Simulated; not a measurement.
Rock-salt AgBr, treated with r²SCAN (plane waves, PAW).

Run with plane-wave cutoff 560 eV, 10×10×10 k mesh, Fermi–Dirac smearing 0.01 eV, no spin polarisation, scalar-relativistic PAW data made under PBE.

Energies at three volumes about the minimum:

| V (Å³/atom) | E − E_lowest (meV/atom) |
|---|---|
| 23.713 | 1.42 |
| 24.197 | 0.00 |
| 24.681 | 1.33 |

### Question
Fit a parabola by hand: where is the minimum, what lattice constant follows, and what is the bulk modulus?

### Answer
Slopes: (0.00 − 1.42)/(24.197 − 23.713) = -2.934 and (1.33 − 0.00)/(24.681 − 24.197) = 2.748 meV/Å³. Curvature E″ = 2 × (2.748 − (-2.934))/(24.681 − 23.713) = 11.740 meV/Å⁶. From the middle of the first interval, the slope vanishes at V0 = 23.9550 − (-2.934)/11.740 = 24.205 Å³/atom. B = V0 E″ = 24.205 × 11.740 meV/Å³ × 0.1602 GPa per meV/Å³ = 45.5 GPa. With 8 atoms in the cube, a = (8 × 24.205)^(1/3) = 5.785 Å. The full Birch–Murnaghan fit to all volumes gives V0 = 24.194 Å³/atom and B0 = 45.4 GPa.

Measured, for comparison: bulk modulus 43.8 GPa (195 K, no zero-point or thermal correction; as tabulated in Jochym and Parlinski (2001), arXiv:1301.6254); lattice constant a 5.772 Å (temperature not stated, no zero-point or thermal correction; as tabulated in Jana et al. (2018), arXiv:1803.03840). Computed (rounded) less measured: bulk modulus +4 %. A static lattice is as a rule a little smaller and stiffer than an uncorrected measurement, which can account for part of this.
